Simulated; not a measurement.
# The sulfur atom (triplet): density functionals in def2-TZVP

Aim: run the sulfur atom (triplet) with a set of functionals in one basis and compare levels, spin and time.

The runs use an electronic-structure code, Gaussian basis; def2-TZVP, all electrons in the functionals, frozen cores in the correlation of double hybrids and RPA.

To be run: SPW92, PBE, BLYP, revPBE, r2SCAN, B97M-V, PBE0, B3LYP, r2SCANh, r2SCAN0, BHLYP, CAM-B3LYP, wB97X-V, wB97M-V, HSE06, B2PLYP, PBE-QIDH, RPA-PBE.

### Step 1. The atom

A free atom, in its lowest state of this spin that the program finds.

1 atom, charge 0, spin multiplicity 3.

No dispersion term is added; B97M-V, wB97X-V, wB97M-V hold VV10 nonlocal correlation. B3LYP takes the VWN-RPA correlation. HSE06 is the plane-wave form.

### Step 2. SPW92 (unrestricted)

Contents of in.yaml:

```yaml
crystal:
  periodic: [false, false, false]
  atoms:
    - {symbol: S, position_ang: [0.000000, 0.000000, 0.000000]}
basis:
  gaussian: {orbitals: def2-TZVP}
magnetization: {spin_polarized: true, initial_magnetization: 2}
hamiltonian: {xc: {name: SPW92}}
```

On the command line:

```sh
$ dft run in.yaml --threads 1 --pin off --events-out ev --progress --plain --max-ram 2393MiB
```

Output:

```text
Functional definition: SPW92
  name "SPW92"
  cite "Dirac, Proc. Camb. Phil. Soc. 26, 376 (1930) doi:10.1017/S0305004100016108"
  cite "Slater, Phys. Rev. 81, 385 (1951) doi:10.1103/PhysRev.81.385"
  cite "Perdew & Wang, Phys. Rev. B 45, 13244 (1992) doi:10.1103/PhysRevB.45.13244"
  exchange = slater_x
  correlation = pw_c
261 factors; their error is unknown
mean field evaluation 1: about -10795.1709 eV, gradient 5.0e0 eV
mean field evaluation 2: about -10795.0545 eV, gradient 7.0e0 eV
mean field evaluation 4: about -10795.2806 eV, gradient 2.7e0 eV
mean field evaluation 8: about -10795.3217 eV, gradient 1.8e-1 eV
mean field evaluation 16: about -10795.3187 eV, gradient 3.4e-6 eV
mean field evaluation 32: about -10795.3187 eV, gradient 2.7e-5 eV
mean field -10795.31874104 eV, -396.7206464034 hartree, gradient 6.0e-7 eV, S^2 2.002012; 3 other end points of the search recorded, 0 dependent functions left out
reference -10795.31875842 eV, -396.7206470420 hartree; 9, 7 occupied and 28, 30 virtual orbitals, 261 factors
Total energy: -10795.31875842 eV, -396.7206470420 hartree
```

Wall time 0.36 s (1 thread of Arm Neoverse V2, shared host).

From the report: ⟨S²⟩ of the determinant 2.002 (pure triplet: 2.00).

### Step 3. PBE (unrestricted)

in.yaml: that of step 2 with these lines changed.

```diff
@@ -7,2 +7,3 @@
 magnetization: {spin_polarized: true, initial_magnetization: 2}
-hamiltonian: {xc: {name: SPW92}}
+hamiltonian: {xc: {name: PBE}}
+output: {orbitals: {seedname: orbitals}}
```

Launched as before.

Output:

```text
Functional definition: PBE
  name "PBE"
  cite "Perdew, Burke & Ernzerhof, Phys. Rev. Lett. 77, 3865 (1996) doi:10.1103/PhysRevLett.77.3865"
  parent pbe
  parameter kappa = 0.804
  parameter beta = 0.06672455060314922
  exchange = pbe_x(kappa = kappa, mu = beta*pi^2/3)
  correlation = pbe_c(beta = beta)
261 factors; their error is unknown
mean field evaluation 1: about -10828.2869 eV, gradient 5.3e0 eV
mean field evaluation 2: about -10828.4039 eV, gradient 3.6e0 eV
mean field evaluation 4: about -10828.4571 eV, gradient 8.9e-2 eV
mean field evaluation 8: about -10828.4536 eV, gradient 6.9e-4 eV
mean field evaluation 16: about -10828.4536 eV, gradient 1.6e-2 eV
mean field evaluation 32: about -10828.4536 eV, gradient 3.6e-5 eV
mean field -10828.45363073 eV, -397.9383311398 hartree, gradient 4.9e-5 eV, S^2 2.003682; 3 other end points of the search recorded, 0 dependent functions left out
reference -10828.45365144 eV, -397.9383319010 hartree; 9, 7 occupied and 28, 30 virtual orbitals, 261 factors
Total energy: -10828.45365144 eV, -397.9383319010 hartree
```

Wall time 0.72 s (1 thread of Arm Neoverse V2, shared host).

From the report: ⟨S²⟩ of the determinant 2.004 (pure triplet: 2.00).

### Step 4. BLYP (unrestricted)

in.yaml: that of step 3 with these lines changed.

```diff
@@ -7,3 +7,2 @@
 magnetization: {spin_polarized: true, initial_magnetization: 2}
-hamiltonian: {xc: {name: PBE}}
-output: {orbitals: {seedname: orbitals}}
+hamiltonian: {xc: {name: BLYP}}
```

Launched as before.

Output:

```text
Functional definition: BLYP
  name "BLYP"
  cite "Becke, Phys. Rev. A 38, 3098 (1988) doi:10.1103/PhysRevA.38.3098"
  cite "Lee, Yang & Parr, Phys. Rev. B 37, 785 (1988) doi:10.1103/PhysRevB.37.785"
  parameter beta = 0.0042
  parameter a = 0.04918
  parameter b = 0.132
  parameter c = 0.2533
  parameter d = 0.349
  exchange = b88_x(beta = beta)
  correlation = lyp_c(a = a, b = b, c = c, d = d)
261 factors; their error is unknown
mean field evaluation 1: about -10833.1203 eV, gradient 5.5e0 eV
mean field evaluation 2: about -10833.2201 eV, gradient 4.3e0 eV
mean field evaluation 4: about -10833.2956 eV, gradient 9.0e-2 eV
mean field evaluation 8: about -10833.2923 eV, gradient 5.2e-4 eV
mean field evaluation 16: about -10833.2923 eV, gradient 1.4e-2 eV
mean field evaluation 32: about -10833.2923 eV, gradient 3.0e-5 eV
mean field -10833.29231620 eV, -398.1161495512 hartree, gradient 3.0e-5 eV, S^2 2.002990; 5 other end points of the search recorded, 0 dependent functions left out
reference -10833.29250179 eV, -398.1161563713 hartree; 9, 7 occupied and 28, 30 virtual orbitals, 261 factors
Total energy: -10833.29250179 eV, -398.1161563713 hartree
```

Wall time 0.87 s (1 thread of Arm Neoverse V2, shared host).

From the report: ⟨S²⟩ of the determinant 2.003 (pure triplet: 2.00).

### Step 5. revPBE (unrestricted)

in.yaml: that of step 4 with these lines changed.

```diff
@@ -7,2 +7,2 @@
 magnetization: {spin_polarized: true, initial_magnetization: 2}
-hamiltonian: {xc: {name: BLYP}}
+hamiltonian: {xc: {name: revPBE}}
```

Same command.

Output:

```text
Functional definition: revPBE
  name "revPBE"
  cite "Zhang & Yang, Phys. Rev. Lett. 80, 890 (1998) doi:10.1103/PhysRevLett.80.890"
  cite "Perdew, Burke & Ernzerhof, Phys. Rev. Lett. 77, 3865 (1996) doi:10.1103/PhysRevLett.77.3865"
  parameter kappa = 1.245
  parameter beta = 0.06672455060314922
  exchange = pbe_x(kappa = kappa, mu = beta*pi^2/3)
  correlation = pbe_c(beta = beta)
261 factors; their error is unknown
mean field evaluation 1: about -10831.0984 eV, gradient 5.2e0 eV
mean field evaluation 2: about -10831.2188 eV, gradient 3.4e0 eV
mean field evaluation 4: about -10831.2660 eV, gradient 8.9e-2 eV
mean field evaluation 8: about -10831.2626 eV, gradient 8.7e-4 eV
mean field evaluation 16: about -10831.2626 eV, gradient 1.6e-2 eV
mean field evaluation 32: about -10831.2626 eV, gradient 3.4e-5 eV
mean field -10831.26257248 eV, -398.0415578450 hartree, gradient 6.0e-5 eV, S^2 2.004142; 3 other end points of the search recorded, 0 dependent functions left out
reference -10831.26259847 eV, -398.0415588004 hartree; 9, 7 occupied and 28, 30 virtual orbitals, 261 factors
Total energy: -10831.26259847 eV, -398.0415588004 hartree
```

It took 0.72 s on 1 thread of Arm Neoverse V2, shared host.

From the report: ⟨S²⟩ of the determinant 2.004 (pure triplet: 2.00).

### Step 6. r2SCAN (unrestricted)

in.yaml: that of step 5 with these lines changed.

```diff
@@ -7,2 +7,2 @@
 magnetization: {spin_polarized: true, initial_magnetization: 2}
-hamiltonian: {xc: {name: revPBE}}
+hamiltonian: {xc: {name: r2SCAN}}
```

Launched as before.

Output:

```text
Functional definition: r2SCAN
  name "r2SCAN"
  cite "Furness, Kaplan, Ning, Perdew & Sun, J. Phys. Chem. Lett. 11, 8208 (2020) doi:10.1021/acs.jpclett.0c02405"
  cite "Furness, Kaplan, Ning, Perdew & Sun, J. Phys. Chem. Lett. 11, 9248 (2020) doi:10.1021/acs.jpclett.0c03077"
  parent r2scan
  parameter k0 = 0.174
  parameter k1 = 0.065
  parameter a1 = 4.9479
  exchange = r2scan_x(k0 = k0, k1 = k1, a1 = a1)
  correlation = r2scan_c
261 factors; their error is unknown
mean field evaluation 1: about -10832.2509 eV, gradient 5.1e0 eV
mean field evaluation 2: about -10832.3908 eV, gradient 2.4e0 eV
mean field evaluation 4: about -10832.4136 eV, gradient 8.7e-2 eV
mean field evaluation 8: about -10832.4082 eV, gradient 5.8e-4 eV
mean field evaluation 16: about -10832.4082 eV, gradient 6.9e-4 eV
mean field evaluation 32: about -10832.4093 eV, gradient 6.9e-4 eV
mean field -10832.40819392 eV, -398.0836586566 hartree, gradient 2.4e-5 eV, S^2 2.006925; 3 other end points of the search recorded, 0 dependent functions left out
reference -10832.40820070 eV, -398.0836589057 hartree; 9, 7 occupied and 28, 30 virtual orbitals, 261 factors
Total energy: -10832.40820070 eV, -398.0836589057 hartree
```

It took 1.8 s on 1 thread of Arm Neoverse V2, shared host.

From the report: ⟨S²⟩ of the determinant 2.007 (pure triplet: 2.00).

### Step 7. B97M-V (unrestricted)

in.yaml: that of step 6 with these lines changed.

```diff
@@ -7,2 +7,2 @@
 magnetization: {spin_polarized: true, initial_magnetization: 2}
-hamiltonian: {xc: {name: r2SCAN}}
+hamiltonian: {xc: {name: B97M-V}}
```

Same command.

Output (excerpt; [...] marks lines left out):

```text
Functional definition: B97M-V
  name "B97M-V"
  cite "Mardirossian & Head-Gordon, J. Chem. Phys. 142, 074111 (2015) doi:10.1063/1.4907719"
  cite "Becke, J. Chem. Phys. 107, 8554 (1997) doi:10.1063/1.475007"
  cite "Vydrov & Van Voorhis, J. Chem. Phys. 133, 244103 (2010) doi:10.1063/1.3521275"
  # Of w^i u^j: cxij and so on, Table III.
[...]
  gx(w, u) = cx00 + cx01*u + cx02*u^2 + (cx10 + cx11*u)*w
  gss(w, u) = css00 + css02*u^2 + css10*w + (css32*w^3 + css42*w^4)*u^2
  gos(w, u) = cos00 + cos01*u + cos03*u^3 + cos10*w + cos32*w^3*u^2
[...]
      + integral(e_c_pw_mod_opposite_spin*gos(b97_w_opposite, b97_u_opposite)) + vv10(b, c)
261 factors; their error is unknown
[...]
mean field -10830.28976324 eV, -398.0058077650 hartree, gradient 5.9e-6 eV, S^2 2.005264; 4 other end points of the search recorded, 0 dependent functions left out
reference -10830.28979365 eV, -398.0058088827 hartree; 9, 7 occupied and 28, 30 virtual orbitals, 261 factors
Total energy: -10830.28979365 eV, -398.0058088827 hartree
```

It took 2.5 s on 1 thread of Arm Neoverse V2, shared host.

From the report: ⟨S²⟩ of the determinant 2.005 (pure triplet: 2.00).

### Step 8. PBE0 (unrestricted)

in.yaml: that of step 7 with these lines changed.

```diff
@@ -7,2 +7,3 @@
 magnetization: {spin_polarized: true, initial_magnetization: 2}
-hamiltonian: {xc: {name: B97M-V}}
+hamiltonian: {xc: {name: PBE0}}
+output: {orbitals: {seedname: orbitals}}
```

The command is unchanged.

Output:

```text
Functional definition: PBE0
  name "PBE0"
  cite "Adamo & Barone, J. Chem. Phys. 110, 6158 (1999) doi:10.1063/1.478522"
  cite "Perdew, Burke & Ernzerhof, Phys. Rev. Lett. 77, 3865 (1996) doi:10.1103/PhysRevLett.77.3865"
  parent pbe
  parameter a = 0.25
  parameter kappa = 0.804
  parameter beta = 0.06672455060314922
  exchange = (1 - a)*pbe_x(kappa = kappa, mu = beta*pi^2/3) + a*exact_x
  correlation = pbe_c(beta = beta)
271 factors; their error is unknown
mean field evaluation 1: about -10829.2641 eV, gradient 4.5e0 eV
mean field evaluation 2: about -10829.3773 eV, gradient 1.6e0 eV
mean field evaluation 4: about -10829.3886 eV, gradient 6.8e-2 eV
mean field evaluation 8: about -10829.4162 eV, gradient 1.1e-3 eV
mean field -10829.41620476 eV, -397.9737050829 hartree, gradient 1.6e-5 eV, S^2 2.004867; 0 other end points of the search recorded, 0 dependent functions left out
reference -10829.41622050 eV, -397.9737056616 hartree; 9, 7 occupied and 28, 30 virtual orbitals, 271 factors
Total energy: -10829.41622050 eV, -397.9737056616 hartree
```

Wall time 0.3 s (1 thread of Arm Neoverse V2, shared host).

From the report: ⟨S²⟩ of the determinant 2.005 (pure triplet: 2.00).

### Step 9. B3LYP (unrestricted)

in.yaml: that of step 8 with these lines changed.

```diff
@@ -7,3 +7,2 @@
 magnetization: {spin_polarized: true, initial_magnetization: 2}
-hamiltonian: {xc: {name: PBE0}}
-output: {orbitals: {seedname: orbitals}}
+hamiltonian: {xc: {name: B3LYP}}
```

The command is unchanged.

Output:

```text
Functional definition: B3LYP
  name "B3LYP"
  cite "Stephens, Devlin, Chabalowski & Frisch, J. Phys. Chem. 98, 11623 (1994) doi:10.1021/j100096a001"
  cite "Becke, Phys. Rev. A 38, 3098 (1988) doi:10.1103/PhysRevA.38.3098"
  cite "Lee, Yang & Parr, Phys. Rev. B 37, 785 (1988) doi:10.1103/PhysRevB.37.785"
  cite "Vosko, Wilk & Nusair, Can. J. Phys. 58, 1200 (1980) doi:10.1139/p80-159"
  parameter a0 = 0.2
  parameter ax = 0.72
  parameter ac = 0.81
  exchange = (1 - a0 - ax)*slater_x + ax*b88_x + a0*exact_x
  correlation = (1 - ac)*vwn_rpa_c + ac*lyp_c
271 factors; their error is unknown
mean field evaluation 1: about -10833.5913 eV, gradient 4.6e0 eV
mean field evaluation 2: about -10833.6929 eV, gradient 2.3e0 eV
mean field evaluation 4: about -10833.7121 eV, gradient 7.0e-2 eV
mean field evaluation 8: about -10833.7336 eV, gradient 1.4e-3 eV
mean field -10833.73357548 eV, -398.1323655305 hartree, gradient 6.4e-6 eV, S^2 2.003679; 0 other end points of the search recorded, 0 dependent functions left out
reference -10833.73371416 eV, -398.1323706268 hartree; 9, 7 occupied and 28, 30 virtual orbitals, 271 factors
Total energy: -10833.73371416 eV, -398.1323706268 hartree
```

Wall time 0.33 s (1 thread of Arm Neoverse V2, shared host).

From the report: ⟨S²⟩ of the determinant 2.004 (pure triplet: 2.00).

### Step 10. r2SCANh (unrestricted)

in.yaml: that of step 9 with these lines changed.

```diff
@@ -7,2 +7,2 @@
 magnetization: {spin_polarized: true, initial_magnetization: 2}
-hamiltonian: {xc: {name: B3LYP}}
+hamiltonian: {xc: {name: r2SCANh}}
```

Launched as before.

Output (excerpt; [...] marks lines left out):

```text
Functional definition: r2SCANh
  name "r2SCANh"
  cite "Bursch, Neugebauer, Ehlert & Grimme, J. Chem. Phys. 156, 134105 (2022) doi:10.1063/5.0086040"
  cite "Furness, Kaplan, Ning, Perdew & Sun, J. Phys. Chem. Lett. 11, 8208 (2020) doi:10.1021/acs.jpclett.0c02405"
  cite "Furness, Kaplan, Ning, Perdew & Sun, J. Phys. Chem. Lett. 11, 9248 (2020) doi:10.1021/acs.jpclett.0c03077"
  parent r2scan
[...]
261 factors; their error is unknown
[...]
mean field -10832.40432899 eV, -398.0835166231 hartree, gradient 1.1e-5 eV, S^2 2.007109; 0 other end points of the search recorded, 0 dependent functions left out
reference -10832.40433519 eV, -398.0835168507 hartree; 9, 7 occupied and 28, 30 virtual orbitals, 261 factors
Total energy: -10832.40433519 eV, -398.0835168507 hartree
```

Run time: 0.84 s. Hardware: 1 thread of Arm Neoverse V2, shared host.

From the report: ⟨S²⟩ of the determinant 2.007 (pure triplet: 2.00).

[end of part 1 of 2]
